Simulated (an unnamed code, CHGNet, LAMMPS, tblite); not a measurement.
**Lattice parameter a of zinc-blende CdS (metastable phase): levels of theory against measurement**

Reference value: 5.832 Å (measured, room temperature, no zero-point or thermal correction, sources range from 5.818 to 5.832; as tabulated in arXiv:1206.3780).

| level (code) | value (Å) |
|---|---|
| Stillinger–Weber CdTeZnSeHgS0.sw (LAMMPS) | 5.835 |
| IPEA1-xTB (tblite) | 5.756 |
| CHGNet 0.3.0 (CHGNet) | ___ |
| LDA (unnamed code) | 5.757 |
| PBE (unnamed code) | 5.927 |
| PBEsol (unnamed code) | 5.824 |
| rVV10 (unnamed code) | ___ |
| r²SCAN+rVV10 (unnamed code) | ___ |
| HSE06 (unnamed code) | 5.886 |

**Question.** Complete the blanks.

**Answer.** 
- CHGNet 0.3.0 (CHGNet), value (Å): 5.940
- rVV10 (unnamed code), value (Å): 5.934
- r²SCAN+rVV10 (unnamed code), value (Å): 5.850

Differences against the reference: Stillinger–Weber CdTeZnSeHgS0.sw +0.05 %, IPEA1-xTB -1.30 %, CHGNet 0.3.0 +1.85 %, LDA -1.29 %, PBE +1.63 %, PBEsol -0.14 %, rVV10 +1.75 %, r²SCAN+rVV10 +0.31 %, HSE06 +0.93 %.

Leaving aside Stillinger–Weber CdTeZnSeHgS0.sw, IPEA1-xTB, which can be fitted to such values or carry a doubt: The reference is not for a static lattice or low temperature, so close values are not ranked against it. Off by more than 1.25 % (a bound picked here): CHGNet 0.3.0 (+1.85 %), LDA (-1.29 %), PBE (+1.63 %), rVV10 (+1.75 %).

The measured value isn't corrected to a static lattice, so vibrations enter the comparison. A static lattice is as a rule a little smaller than the measured one.  Stillinger–Weber CdTeZnSeHgS0.sw: the potential file covers more elements than this solid holds. IPEA1-xTB: this parameter set was refitted to ionisation energies, not structures. IPEA1-xTB: the run uses a supercell at the zone centre in place of a k mesh. Cutoffs and k meshes differ between the levels. The unnamed code's density-functional and Hartree–Fock values are scalar-relativistic unless marked +SOC, with PAW data made under PBE.

Empirical potentials (Stillinger–Weber CdTeZnSeHgS0.sw) are fitted to chosen data, which need not cover the solid at hand: agreement can be built in, and what lay outside the fit can be far off. Machine-learned potentials (CHGNet 0.3.0) are trained on DFT data, which may include these solids.

Differences are worked out from the printed values.
